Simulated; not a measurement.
# BSiPH (quartet): B2PLYP, RPA-PBE over vertical spin and charge gaps, cc-pVTZ

Aim: run BSiPH (quartet) with these functionals over vertical spin and charge gaps, and hold them against the top wave-function level at the same points.

The runs use an electronic-structure code, Gaussian basis; cc-pVTZ, all electrons in the functionals, frozen cores in the correlation of double hybrids and RPA.

The runs, in order: B2PLYP, RPA-PBE, at charge 0, quartet; charge 0, doublet; charge 0, sextet; charge 1, triplet; charge 1, quintet.

4 further runs of the same task are left out: 1 for a known fault of the program, 3 set aside as unsound or not needed.

**1. The geometry**

The geometry is a PBE0/def2-TZVP stationary point (not a proven minimum).

4 atoms, charge 0, spin multiplicity 4.

Atoms are counted from 1 here; the program's logs count them from 0.

Bond lengths: B1–Si2 1.805 Å, B1–H4 1.177 Å, Si2–P3 2.101 Å. Angles: Si2–B1–H4 180.0°, B1–Si2–P3 180.0°.

No dispersion term is added.

The geometry shown and the zero of energy belong to the point charge 0, quartet. The yardstick, UCCSD(T), and other wave-function levels (R restricted, U unrestricted, valence and pair active spaces) come from earlier runs.

**2. B2PLYP, charge 0, quartet**

Input file in.yaml:

```yaml
crystal:
  periodic: [false, false, false]
  atoms:
    - {symbol: B, position_ang: [0.000000, 0.000000, 1.133575]}
    - {symbol: Si, position_ang: [0.000000, 0.000000, -0.671725]}
    - {symbol: P, position_ang: [0.000000, 0.000000, -2.772825]}
    - {symbol: H, position_ang: [0.000000, 0.000000, 2.310975]}
basis:
  gaussian: {orbitals: cc-pVTZ}
magnetization: {spin_polarized: true, initial_magnetization: 3}
hamiltonian: {xc: {name: B2PLYP}}
correlation: {electrons: outside_noble_gas}
```

Run with:

```console
dft run in.yaml --threads 2 --pin off --events-out ev --progress --plain --max-ram 24576MiB --backend cuda --devices 0, --max-vram 18GiB
```

Output:

```text
Functional definition: B2PLYP
  name "B2PLYP"
  cite "Grimme, J. Chem. Phys. 124, 034108 (2006) doi:10.1063/1.2148954"
  cite "Becke, Phys. Rev. A 38, 3098 (1988) doi:10.1103/PhysRevA.38.3098"
  cite "Lee, Yang & Parr, Phys. Rev. B 37, 785 (1988) doi:10.1103/PhysRevB.37.785"
  parameter a = 0.53
  parameter c = 0.27
  exchange = (1 - a)*b88_x + a*exact_x
  correlation = (1 - c)*lyp_c + c*(mp2_os + mp2_ss)
658 factors; integrals over basis functions are off by at most 1.3e-3 eV
mean field evaluation 1: about -17843.1307 eV, gradient 1.2e1 eV
mean field evaluation 2: about -17843.3039 eV, gradient 1.2e1 eV
mean field evaluation 4: about -17844.5394 eV, gradient 2.4e0 eV
mean field evaluation 8: about -17844.6149 eV, gradient 1.7e-1 eV
mean field evaluation 16: about -17844.6159 eV, gradient 1.5e-3 eV
mean field -17844.61588743 eV, -655.7775383481 hartree, gradient 3.8e-6 eV, S^2 3.807075; 0 other end points of the search recorded, 0 dependent functions left out
11 core orbitals not correlated: weight in the atoms' cores, before any rotation towards them, 1.000 or more for the frozen orbitals, at most 0.000 for the correlated occupied ones
reference -17844.61603081 eV, -655.7775436172 hartree; 8, 5 occupied and 93, 96 virtual orbitals, 658 factors
second order -9.95727338 eV of doubles, -0.00000000 eV of singles
Total energy: -17847.30449463 eV, -655.8763428400 hartree
```

Wall time 5.5 s (1 × H100 (card shared with other runs) with 2 threads of AMD EPYC 7R13, shared host); peak host memory 0.77 GiB.

From the report: ⟨S²⟩ of the determinant 3.807 (pure quartet: 3.75).

**3. B2PLYP, charge 0, doublet**

in.yaml, as its differences from that of step 2:

```diff
@@ -9,3 +9,3 @@
   gaussian: {orbitals: cc-pVTZ}
-magnetization: {spin_polarized: true, initial_magnetization: 3}
+magnetization: {spin_polarized: true, initial_magnetization: 1}
 hamiltonian: {xc: {name: B2PLYP}}
```

The command is unchanged.

Output:

```text
Functional definition: B2PLYP
  name "B2PLYP"
  cite "Grimme, J. Chem. Phys. 124, 034108 (2006) doi:10.1063/1.2148954"
  cite "Becke, Phys. Rev. A 38, 3098 (1988) doi:10.1103/PhysRevA.38.3098"
  cite "Lee, Yang & Parr, Phys. Rev. B 37, 785 (1988) doi:10.1103/PhysRevB.37.785"
  parameter a = 0.53
  parameter c = 0.27
  exchange = (1 - a)*b88_x + a*exact_x
  correlation = (1 - c)*lyp_c + c*(mp2_os + mp2_ss)
658 factors; integrals over basis functions are off by at most 1.3e-3 eV
mean field evaluation 1: about -17844.0793 eV, gradient 7.6e0 eV
mean field evaluation 2: about -17844.2280 eV, gradient 7.4e0 eV
mean field evaluation 4: about -17844.8063 eV, gradient 2.2e0 eV
mean field evaluation 8: about -17844.8699 eV, gradient 5.2e-1 eV
mean field evaluation 16: about -17845.0740 eV, gradient 4.7e-2 eV
mean field evaluation 32: about -17845.0625 eV, gradient 3.3e-1 eV
mean field evaluation 64: about -17845.0522 eV, gradient 1.3e-1 eV
mean field evaluation 96: about -17845.0540 eV, gradient 2.4e-4 eV
mean field evaluation 128: about -17844.8477 eV, gradient 1.4e0 eV
mean field -17845.07555303 eV, -655.7944307473 hartree, gradient 3.3e-6 eV, S^2 1.408088; 11 other end points of the search recorded, 0 dependent functions left out
11 core orbitals not correlated: weight in the atoms' cores, before any rotation towards them, 1.000 or more for the frozen orbitals, at most 0.000 for the correlated occupied ones
reference -17845.07569510 eV, -655.7944359682 hartree; 7, 6 occupied and 94, 95 virtual orbitals, 658 factors
second order -10.65627896 eV of doubles, -0.00000000 eV of singles
Total energy: -17847.95289042 eV, -655.9001709460 hartree
```

Run time: 6 s. Hardware: 1 × H100 (card shared with other runs) with 2 threads of AMD EPYC 7R13, shared host; peak host memory 0.78 GiB.

From the report: ⟨S²⟩ of the determinant 1.408 (pure doublet: 0.75). The determinant is far from a pure spin state, so its energy mixes those of several spin states (harmless only where they are near-degenerate, as at dissociation).

From charge 0, quartet: -15.0 kcal/mol.

**4. B2PLYP, charge 0, sextet**

in.yaml, as its differences from that of step 3:

```diff
@@ -9,3 +9,3 @@
   gaussian: {orbitals: cc-pVTZ}
-magnetization: {spin_polarized: true, initial_magnetization: 1}
+magnetization: {spin_polarized: true, initial_magnetization: 5}
 hamiltonian: {xc: {name: B2PLYP}}
```

The command is unchanged.

Output:

```text
Functional definition: B2PLYP
  name "B2PLYP"
  cite "Grimme, J. Chem. Phys. 124, 034108 (2006) doi:10.1063/1.2148954"
  cite "Becke, Phys. Rev. A 38, 3098 (1988) doi:10.1103/PhysRevA.38.3098"
  cite "Lee, Yang & Parr, Phys. Rev. B 37, 785 (1988) doi:10.1103/PhysRevB.37.785"
  parameter a = 0.53
  parameter c = 0.27
  exchange = (1 - a)*b88_x + a*exact_x
  correlation = (1 - c)*lyp_c + c*(mp2_os + mp2_ss)
658 factors; integrals over basis functions are off by at most 1.3e-3 eV
mean field evaluation 1: about -17839.7169 eV, gradient 1.3e1 eV
mean field evaluation 2: about -17839.8999 eV, gradient 1.3e1 eV
mean field evaluation 4: about -17841.4593 eV, gradient 1.7e0 eV
mean field evaluation 8: about -17841.4985 eV, gradient 1.3e-1 eV
mean field evaluation 16: about -17841.4990 eV, gradient 3.9e-4 eV
mean field evaluation 32: about -17841.3904 eV, gradient 5.9e-1 eV
mean field -17841.49899744 eV, -655.6629947534 hartree, gradient 5.1e-6 eV, S^2 8.759129; 4 other end points of the search recorded, 0 dependent functions left out
11 core orbitals not correlated: weight in the atoms' cores, before any rotation towards them, 1.000 or more for the frozen orbitals, at most 0.000 for the correlated occupied ones
reference -17841.49914053 eV, -655.6630000120 hartree; 9, 4 occupied and 92, 97 virtual orbitals, 658 factors
second order -9.08759311 eV of doubles, -0.00000000 eV of singles
Total energy: -17843.95279067 eV, -655.7531699914 hartree
```

Run time: 3.7 s. Hardware: 1 × H100 (card shared with other runs) with 2 threads of AMD EPYC 7R13, shared host; peak host memory 0.78 GiB.

From the report: ⟨S²⟩ of the determinant 8.759 (pure sextet: 8.75).

From charge 0, quartet: +77.3 kcal/mol.

**5. B2PLYP, charge 1, triplet**

in.yaml, as its differences from that of step 4:

```diff
@@ -9,3 +9,4 @@
   gaussian: {orbitals: cc-pVTZ}
-magnetization: {spin_polarized: true, initial_magnetization: 5}
+total_charge: 1
+magnetization: {spin_polarized: true, initial_magnetization: 2}
 hamiltonian: {xc: {name: B2PLYP}}
```

The command is unchanged.

Output:

```text
Functional definition: B2PLYP
  name "B2PLYP"
  cite "Grimme, J. Chem. Phys. 124, 034108 (2006) doi:10.1063/1.2148954"
  cite "Becke, Phys. Rev. A 38, 3098 (1988) doi:10.1103/PhysRevA.38.3098"
  cite "Lee, Yang & Parr, Phys. Rev. B 37, 785 (1988) doi:10.1103/PhysRevB.37.785"
  parameter a = 0.53
  parameter c = 0.27
  exchange = (1 - a)*b88_x + a*exact_x
  correlation = (1 - c)*lyp_c + c*(mp2_os + mp2_ss)
658 factors; integrals over basis functions are off by at most 1.3e-3 eV
mean field evaluation 1: about -17835.3638 eV, gradient 1.0e1 eV
mean field evaluation 2: about -17835.5463 eV, gradient 1.0e1 eV
mean field evaluation 4: about -17836.3279 eV, gradient 3.8e0 eV
mean field evaluation 8: about -17836.4865 eV, gradient 3.1e-1 eV
mean field evaluation 16: about -17836.5035 eV, gradient 7.9e-3 eV
mean field evaluation 32: about -17836.9385 eV, gradient 4.9e-2 eV
mean field evaluation 64: about -17835.5403 eV, gradient 7.5e0 eV
mean field evaluation 96: about -17836.8673 eV, gradient 5.8e-1 eV
mean field -17836.93860637 eV, -655.4954034729 hartree, gradient 2.5e-6 eV, S^2 2.480406; 9 other end points of the search recorded, 0 dependent functions left out
11 core orbitals not correlated: weight in the atoms' cores, before any rotation towards them, 1.000 or more for the frozen orbitals, at most 0.000 for the correlated occupied ones
reference -17836.93873973 eV, -655.4954083739 hartree; 7, 5 occupied and 94, 96 virtual orbitals, 658 factors
second order -8.91051751 eV of doubles, -0.00000000 eV of singles
Total energy: -17839.34457946 eV, -655.5838213531 hartree
```

Wall time 4.4 s (1 × H100 (card shared with other runs) with 2 threads of AMD EPYC 7R13, shared host); peak host memory 0.78 GiB.

From the report: ⟨S²⟩ of the determinant 2.480 (pure triplet: 2.00).

From charge 0, quartet: +183.6 kcal/mol.

**6. B2PLYP, charge 1, quintet**

in.yaml, as its differences from that of step 5:

```diff
@@ -10,3 +10,3 @@
 total_charge: 1
-magnetization: {spin_polarized: true, initial_magnetization: 2}
+magnetization: {spin_polarized: true, initial_magnetization: 4}
 hamiltonian: {xc: {name: B2PLYP}}
```

The command is unchanged.

Output:

```text
Functional definition: B2PLYP
  name "B2PLYP"
  cite "Grimme, J. Chem. Phys. 124, 034108 (2006) doi:10.1063/1.2148954"
  cite "Becke, Phys. Rev. A 38, 3098 (1988) doi:10.1103/PhysRevA.38.3098"
  cite "Lee, Yang & Parr, Phys. Rev. B 37, 785 (1988) doi:10.1103/PhysRevB.37.785"
  parameter a = 0.53
  parameter c = 0.27
  exchange = (1 - a)*b88_x + a*exact_x
  correlation = (1 - c)*lyp_c + c*(mp2_os + mp2_ss)
658 factors; integrals over basis functions are off by at most 1.3e-3 eV
mean field evaluation 1: about -17834.4028 eV, gradient 1.5e1 eV
mean field evaluation 2: about -17834.6264 eV, gradient 1.5e1 eV
mean field evaluation 4: about -17836.3699 eV, gradient 1.9e0 eV
mean field evaluation 8: about -17836.4109 eV, gradient 1.8e-1 eV
mean field evaluation 16: about -17836.4118 eV, gradient 7.9e-4 eV
mean field -17836.41180718 eV, -655.4760439596 hartree, gradient 4.7e-6 eV, S^2 6.020747; 0 other end points of the search recorded, 0 dependent functions left out
11 core orbitals not correlated: weight in the atoms' cores, before any rotation towards them, 1.000 or more for the frozen orbitals, at most 0.000 for the correlated occupied ones
reference -17836.41194076 eV, -655.4760488687 hartree; 8, 4 occupied and 93, 97 virtual orbitals, 658 factors
second order -8.23760860 eV of doubles, -0.00000000 eV of singles
Total energy: -17838.63609508 eV, -655.5577850325 hartree
```

Run time: 2.5 s. Hardware: 1 × H100 (card shared with other runs) with 2 threads of AMD EPYC 7R13, shared host; peak host memory 0.78 GiB.

From the report: ⟨S²⟩ of the determinant 6.021 (pure quintet: 6.00).

From charge 0, quartet: +199.9 kcal/mol.

(Continued in part 2 of 2.)
